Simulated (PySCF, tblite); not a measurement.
# ABN (C7H6N2): geometry, infrared bands, NMR shifts, spin-spin couplings, electronic excitations and core binding energies

What infrared bands, NMR shifts, spin-spin couplings, electronic excitations and core binding energies should ABN (C7H6N2) (`N#Cc1ccc(N)cc1`) show?

Computed with tblite 0.8.0 and PySCF 2.14.0, with density-fitted response routines of our own, on a single molecule in the gas phase. Atoms count from 0, in the outputs and in this text.

## Step 1: Starting geometry

15 atoms, charge 0, multiplicity 1; geometry from: GFN2-xTB.

Bonds of the start (Å): N0–C1 1.15, C1–C2 1.41, C2–C3 1.40, C3–C4 1.38, C4–C5 1.40, C5–N6 1.37, C5–C7 1.40, C7–C8 1.38, C8–C2 1.40, C3–H9 1.08, C4–H10 1.08, N6–H11 1.01, N6–H12 1.01, C7–H13 1.08, C8–H14 1.08.

## Step 2: Harmonic vibrations with GFN2-xTB

The job: settings as JSON, then the geometry in Å.

```
{"job": {"kind": "ir", "xc": "GFN2-xTB", "basis": "xTB"}, "charge": 0, "multiplicity": 1}
N     -4.097557     0.071708    -0.402009
C     -2.954896     0.056044    -0.293495
C     -1.552180     0.037043    -0.160528
C     -0.915974     0.905170     0.730616
C      0.453426     0.881617     0.858649
C      1.227252    -0.005500     0.101562
N      2.593460     0.019568     0.180581
C      0.582327    -0.874339    -0.786227
C     -0.786767    -0.854008    -0.917401
H     -1.506973     1.591371     1.319510
H      0.944476     1.552239     1.548812
H      3.102187    -0.760229    -0.199186
H      3.013635     0.481072     0.968995
H      1.173334    -1.565487    -1.369838
H     -1.280163    -1.528280    -1.601951
```

**Question.** This job is followed by: PBE0-D3(BJ)/def2-SVP geometry optimisation, gas phase; GIAO PBE0/pcSseg-1 NMR shielding, non-relativistic, gas phase; B3LYP/pcJ-1 indirect spin-spin coupling, non-relativistic, gas phase; TDDFT CAM-B3LYP/def2-SVPD, vertical, gas phase, core orbitals frozen in the response; GIAO KT3/pcSseg-1 NMR shielding, non-relativistic, gas phase; delta-SCF UKS SCAN, pcX-2 on the ionised atom, pcseg-1 elsewhere, spin-free X2C. What will the session give for the following? strongest single infrared mode (GFN2-xTB); zero-point energy (GFN2-xTB); point group; rotational constants (main isotopes); 13C shifts against TMS (PBE0/pcSseg-1, means over atoms taken as alike); 1H shifts against TMS (PBE0/pcSseg-1, means over atoms taken as alike); 15N shifts against NH3 (PBE0/pcSseg-1); largest coupling of the table (B3LYP/pcJ-1); lowest singlet (CAM-B3LYP/def2-SVPD); brightest single state of those computed; lowest triplet; vertical ionisation energy (ΔSCF); vertical electron affinity (ΔSCF); C1s binding energies, SCAN/pcX-2 (standing for 6 of 7 atoms); N1s binding energies, SCAN/pcX-2; range of the shift of N0.

The runs gave:

```
                                                               quantity                                             value
                              strongest single infrared mode (GFN2-xTB)                              422 cm⁻¹, 365 km/mol
                                           zero-point energy (GFN2-xTB)                                     70.2 kcal/mol
                                                            point group                                                Cs
                                   rotational constants (main isotopes)                              5.59, 0.99, 0.84 GHz
13C shifts against TMS (PBE0/pcSseg-1, means over atoms taken as alike)             153.0, 141.3, 124.6, 115.8, 104.8 ppm
 1H shifts against TMS (PBE0/pcSseg-1, means over atoms taken as alike)                              7.48, 6.49, 3.50 ppm
                                 15N shifts against NH3 (PBE0/pcSseg-1)                                   314.3, 82.1 ppm
                            largest coupling of the table (B3LYP/pcJ-1)                           1J(C,H) C3–H9, 170.4 Hz
                                   lowest singlet (CAM-B3LYP/def2-SVPD)                       4.79 eV (259 nm), f = 0.023
                               brightest single state of those computed                       state 8, 6.86 eV, f = 0.640
                                                         lowest triplet                                           3.47 eV
                                      vertical ionisation energy (ΔSCF)                                           8.33 eV
                                      vertical electron affinity (ΔSCF)  -0.62 eV (unbound: the value hangs on the basis)
           C1s binding energies, SCAN/pcX-2 (standing for 6 of 7 atoms)     C1 291.42, C2 291.04, C3 290.72, C4 290.46 eV
                                       N1s binding energies, SCAN/pcX-2                           N6 406.00, N0 404.00 eV
                                               range of the shift of N0                                287.2 to 314.3 ppm
```

**Reading.** No mode is imaginary among the 39: a minimum at this level. The strongest single mode, at 422 cm⁻¹, moves mainly H11 and H12. Unscaled tight-binding wavenumbers are off by several per cent, some by more. Its intensities can rank the bands wrongly. At PBE0/pcSseg-1: The largest span, 449 ppm, is at N0, where the paramagnetic term is -389 ppm. NICS(1)zz of -23 ppm above the planar ring from C2 marks a diatropic (aromatic) ring current. Of the pairs tabulated at B3LYP/pcJ-1, C3–H9 (mean over like pairs) couples most strongly (170.4 Hz; Fermi contact 169.5 Hz). The lowest computed singlet (4.79 eV, vertical) stands against 4.27 eV for the lowest singlet in the measured list; the two are paired by order alone, not by symmetry. The first singlet state (HOMO→LUMO+1 0.84, HOMO−1→LUMO 0.15) lies at 4.79 eV and is weak; of the 10 states computed, the strongest absorption comes from state 8 at 6.86 eV. The lowest triplet lies 1.32 eV below the lowest singlet (triplets in Tamm-Dancoff, singlets in full TDDFT). The orbital energy would give 7.67 eV for ionisation, ΔSCF gives 8.33 eV. The C1s levels kept as sound span 0.97 eV, from C4 (aromatic CH) up to C1 (nitrile carbon). Only 6 of the 7 C atoms are covered by sound results. N6 (aniline-type nitrogen) binds its N1s electron 2.00 eV more tightly than N0 (nitrile nitrogen). In ppm, N0 moves most: its shift spreads over 27.1 ppm, from 287.2 (KT3/pcSseg-1) to 314.3 (PBE0/pcSseg-1).

**Sources of the measured values.**

Loos, Jacquemin, substituted benzenes, arXiv:2401.13809 (2024) reports, for a solution: excitation to 1B 2(pi->pi*) in heptane 4.27 eV; excitation to 1A 1(wCT, pi->pi*) in heptane 4.73 eV.

Cost: 6 of the runs behind this (PySCF; inputs of 15 atoms) took 24 s to 2.4 min of wall time each (median 54 s), on one thread (processor not recorded). For example: PBE0/pcSseg-1 NMR shielding, 24 s; KT3/pcSseg-1 NMR shielding, 36 s; B3LYP/pcJ-1 indirect spin-spin coupling, 53 s; PBE0-D3(BJ)/def2-SVP geometry optimisation, 55 s; TDDFT CAM-B3LYP/def2-SVPD, 2.4 min. This isn't a like-for-like benchmark.
